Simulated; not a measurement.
# BHO (singlet): one geometry, many settings at distance O2–H3 = 3.307 Å, part 2 of 2

Gaussian basis; the settings change from run to run.

## Step 7: BCCD(T) on RHF/cc-pVTZ-DK

in.yaml

```yaml
crystal:
  periodic: [false, false, false]
  atoms:
    - {symbol: B, position_ang: [0.000000, 0.000000, -1.950381]}
    - {symbol: O, position_ang: [0.000000, 0.000000, -0.678310]}
    - {symbol: H, position_ang: [0.000000, 0.000000, 2.628690]}
basis:
  gaussian: {orbitals: cc-pVTZ-DK}
magnetization: {spin_polarized: false}
correlation: {method: bccd_t, electrons: outside_noble_gas}
accuracy: high
```

On the command line:

```sh
dft run in.yaml --threads 1 --pin off --events-out ev --progress --plain --max-ram 2393MiB
```

Standard output, cut to the lines that bear on the results:

```text
Functional definition: HF
  name "HF"
  cite "Fock, Z. Phys. 61, 126 (1930) doi:10.1007/BF01340294"
  parent pbe
[...]
1000 factors; integrals over basis functions are off by at most 4.2e-9 eV
[...]
mean field -2718.28621910 eV, -99.8951760312 hartree, gradient 1.4e-8 eV, S^2 0.000000; 4 other end points of the search recorded, 0 dependent functions left out; unrestricted orbitals would lower it
[...]
determinant -2718.28621910 eV, -99.8951760312 hartree, with singles and doubles -2730.60122679 eV, -100.3477442165 hartree
determinant -2717.92889517 eV, -99.8820446190 hartree, with singles and doubles -2730.45327152 eV, -100.3423069606 hartree
determinant -2715.81843135 eV, -99.8044865043 hartree, with no singles and doubles
determinant -2718.28621910 eV, -99.8951760312 hartree, with singles and doubles -2731.83760219 eV, -100.3931801745 hartree
determinant -2717.92889517 eV, -99.8820446190 hartree, with singles and doubles -2731.86033933 eV, -100.3940157491 hartree
[...]
unrestricted determinant -2723.93179155 eV, -100.1026469924 hartree, S^2 1.0763
2 core orbitals not correlated: weight in the atoms' cores, before any rotation towards them, 1.000 or more for the frozen orbitals, at most 0.000 for the correlated occupied ones
reference -2718.28621910 eV, -99.8951760312 hartree; 5, 5 occupied and 67, 67 virtual orbitals, 1000 factors
second order -13.95642180 eV of doubles, -0.00000000 eV of singles
cycle   1  -13.50867542 eV  change    4.3e-2 eV  update   2.3e-1
[...]
cycle  26  -13.52771603 eV  change   1.2e-10 eV  update  2.4e-10
perturbative correction -1.23198437 eV, -0.0452745906 hartree
WARN: the results are in doubt because among natural orbitals full CI differs from the method by +0.080 eV
Total energy: -2733.04591949 eV, -100.4375850164 hartree
Relativity: scalar
In doubt: among natural orbitals full CI differs from the method by +0.080 eV
```

It took 12 s on 1 thread of Intel Xeon Platinum 8488C, shared host; peak memory 0.33 GiB.

From the report: correlation -14.7597 eV; largest double amplitude 0.89. Mind the lines of doubt at the end of the log.

## Step 8: NEVPT2(8,6)/6-31G

in.yaml

```yaml
crystal:
  periodic: [false, false, false]
  atoms:
    - {symbol: B, position_ang: [0.000000, 0.000000, -1.950381]}
    - {symbol: O, position_ang: [0.000000, 0.000000, -0.678310]}
    - {symbol: H, position_ang: [0.000000, 0.000000, 2.628690]}
basis:
  gaussian: {orbitals: 6-31G}
correlation: {method: sc_nevpt2, electrons: outside_noble_gas, active_space: {window: {electrons: 8, orbitals: 6}}}
output: {forces: true}
```

The command is unchanged.

Standard output, cut to the lines that bear on the results:

```text
Functional definition: HF
  name "HF"
  cite "Fock, Z. Phys. 61, 126 (1930) doi:10.1007/BF01340294"
  parent pbe
[...]
234 factors; integrals over basis functions are off by at most 1.2e-4 eV
[...]
mean field -2714.34634693 eV, -99.7503883996 hartree, gradient 3.3e-6 eV, S^2 0.000000; 3 other end points of the search recorded, 0 dependent functions left out; unrestricted orbitals would lower it
reference -2714.34634693 eV, -99.7503883996 hartree; 7, 7 occupied and 13, 13 virtual orbitals, 234 factors
state -2720.97667884 eV, -99.9940486033 hartree
state -2720.97667884 eV, -99.9940486033 hartree; corrected -2724.97666477 eV, -100.1410453746 hartree
[...]
Total energy: -2724.97666477 eV, -100.1410453746 hartree
Atom 0 at     0.000000     0.000000    -1.950381 Å, force    -0.000000    -0.000000     3.053228 eV/Å
Atom 1 at     0.000000     0.000000    -0.678310 Å, force     0.000000     0.000000    -3.054517 eV/Å
Atom 2 at     0.000000     0.000000     2.628690 Å, force    -0.000000    -0.000000     0.001290 eV/Å
Dipole moment:    -0.000000     0.000000    -0.526031 e Å
```

Run time: 0.78 s. Hardware: 1 thread of Intel Xeon Platinum 8488C, shared host.

From the report: 113 determinants; active occupations 2.00, 1.99, 1.92, 1.03, 0.98, 0.08.

## Step 9: BCCD/6-31G

Changes to in.yaml since step 8:

```diff
@@ -8,3 +8,4 @@
   gaussian: {orbitals: 6-31G}
-correlation: {method: sc_nevpt2, electrons: outside_noble_gas, active_space: {window: {electrons: 8, orbitals: 6}}}
-output: {forces: true}
+magnetization: {spin_polarized: false}
+hamiltonian: {xc: {name: PBE0}}
+correlation: {method: bccd, electrons: outside_noble_gas}
```

Same command.

Standard output, cut to the lines that bear on the results:

```text
Functional definition: PBE0
  name "PBE0"
  cite "Adamo & Barone, J. Chem. Phys. 110, 6158 (1999) doi:10.1063/1.478522"
  cite "Perdew, Burke & Ernzerhof, Phys. Rev. Lett. 77, 3865 (1996) doi:10.1103/PhysRevLett.77.3865"
  parent pbe
[...]
234 factors; integrals over basis functions are off by at most 1.2e-4 eV
[...]
mean field -2728.56519264 eV, -100.2729213417 hartree, gradient 1.9e-6 eV, S^2 0.000000; 0 other end points of the search recorded, 0 dependent functions left out; unrestricted orbitals would lower it
unrestricted determinant -2720.22074589 eV, -99.9662685798 hartree, S^2 1.1382
2 core orbitals not correlated: weight in the atoms' cores, before any rotation towards them, 1.000 or more for the frozen orbitals, at most 0.000 for the correlated occupied ones
reference -2713.97712286 eV, -99.7368196655 hartree; 5, 5 occupied and 13, 13 virtual orbitals, 234 factors
second order -11.84244742 eV of doubles, -0.33647296 eV of singles
cycle   1  -7.13910827 eV  change    -1.5e0 eV  update   1.5e-1
[...]
cycle  21  -10.82864816 eV  change    7.1e-7 eV  update   2.4e-7
WARN: the results are in doubt because among natural orbitals full CI differs from the method by -0.311 eV
Total energy: -2724.80577103 eV, -100.1347651456 hartree
In doubt: among natural orbitals full CI differs from the method by -0.311 eV
```

Run time: 0.66 s. Hardware: 1 thread of Intel Xeon Platinum 8488C, shared host.

From the report: correlation -10.8286 eV; largest double amplitude 0.94. The program marks this result as in doubt; its last lines say why.

## Step 10: BCCD on UHF/6-31G

Changes to in.yaml since step 9:

```diff
@@ -8,4 +8,5 @@
   gaussian: {orbitals: 6-31G}
-magnetization: {spin_polarized: false}
-hamiltonian: {xc: {name: PBE0}}
+magnetization: {spin_polarized: true, initial_magnetization: 0}
 correlation: {method: bccd, electrons: outside_noble_gas}
+accuracy: high
+output: {forces: true}
```

Launched as before.

Standard output, cut to the lines that bear on the results:

```text
Functional definition: HF
  name "HF"
  cite "Fock, Z. Phys. 61, 126 (1930) doi:10.1007/BF01340294"
  parent pbe
[...]
406 factors; integrals over basis functions are off by at most 3.2e-9 eV
[...]
mean field -2720.22086953 eV, -99.9662731231 hartree, gradient 2.3e-8 eV, S^2 1.138191; 11 other end points of the search recorded, 0 dependent functions left out
determinant -2720.22086953 eV, -99.9662731231 hartree, with singles and doubles -2725.13218906 eV, -100.1467607870 hartree
determinant -2718.05293457 eV, -99.8866029831 hartree, with singles and doubles -2721.97057207 eV, -100.0305735057 hartree
determinant -2715.23814154 eV, -99.7831612471 hartree, with singles and doubles -2718.15286085 eV, -99.8902752060 hartree
2 core orbitals not correlated: weight in the atoms' cores, before any rotation towards them, 1.000 or more for the frozen orbitals, at most 0.000 for the correlated occupied ones
reference -2720.22086953 eV, -99.9662731231 hartree; 5, 5 occupied and 13, 13 virtual orbitals, 406 factors
second order -4.86150077 eV of doubles, -0.00000000 eV of singles
cycle   1  -4.82636104 eV  change    8.5e-2 eV  update   3.0e-2
[...]
cycle  33  -4.84530403 eV  change  -4.2e-10 eV  update   1.1e-9
WARN: the results are in doubt because among natural orbitals full CI differs from the method by -0.197 eV
[...]
Total energy: -2725.06617355 eV, -100.1443347619 hartree
Atom 0 at     0.000000     0.000000    -1.950381 Å, force     0.000000     0.000000     2.662786 eV/Å
Atom 1 at     0.000000     0.000000    -0.678310 Å, force    -0.000000    -0.000000    -2.666846 eV/Å
Atom 2 at     0.000000     0.000000     2.628690 Å, force    -0.000000    -0.000000     0.004060 eV/Å
Dipole moment:    -0.000000    -0.000000    -0.500829 e Å
In doubt: among natural orbitals full CI differs from the method by -0.197 eV
```

Run time: 1.7 s. Hardware: 1 thread of Intel Xeon Platinum 8488C, shared host.

From the report: ⟨S²⟩ of the determinant 1.138 (pure singlet: 0.00); correlation -4.8453 eV; largest double amplitude 0.08. The determinant is far from a pure spin state, so its energy mixes those of several spin states (harmless only where they are near-degenerate, as at dissociation). Mind the lines of doubt at the end of the log.

## Step 11: The runs in one table

Where basis and cores are those of an earlier FCI/6-31G run (-2725.4039 eV), and the state is the same kind, the miss against it is given. † marks a result that the program doubts.

```tsv
level	correlated	functions	energy (eV)	from FCI (meV)	time
CCSD on RHF/def2-SVP †	outside noble gas	33	-2725.6964		0.81 s
NEVPT2(4,7)/6-31G (lowest root of an average)	valence	20	-2725.0238		0.45 s
CCSDT(Q)/B on UHF/STO-3G	all	11	-2687.4758		7 s
CCSDTQ on RHF/STO-3G †	outside noble gas	11	-2687.4690		2.6 s
CCSDT(Q)/B on UHF/cc-pVDZ	outside noble gas	33	-2728.7254		9.5 s
BCCD(T) on RHF/cc-pVTZ-DK †	outside noble gas	74	-2733.0459		12 s
NEVPT2(8,6)/6-31G	outside noble gas	20	-2724.9767	427.3	0.78 s
BCCD/6-31G (on PBE0 orbitals) †	outside noble gas	20	-2724.8058	598.2	0.66 s
BCCD on UHF/6-31G †	outside noble gas	20	-2725.0662	337.8	1.7 s
```

## Step 12: Summary of results

This closing draws on all 2 parts.

| quantity | value |
| --- | --- |
| runs | 9 |
| quickest | NEVPT2(4,7)/6-31G (lowest root of an average), 0.45 s |
| slowest | BCCD(T) on RHF/cc-pVTZ-DK †, 12 s |

Total energies in different bases, with other cores or another treatment of relativity can't be set against each other. BCCD(T) on RHF/cc-pVTZ-DK † took 27 times as long as NEVPT2(4,7)/6-31G (lowest root of an average); the jobs differ in more than the method. Among the correlated runs with a miss given, it spans +338 to +598 meV. Cores frozen from Kohn-Sham orbitals shift the total energy.
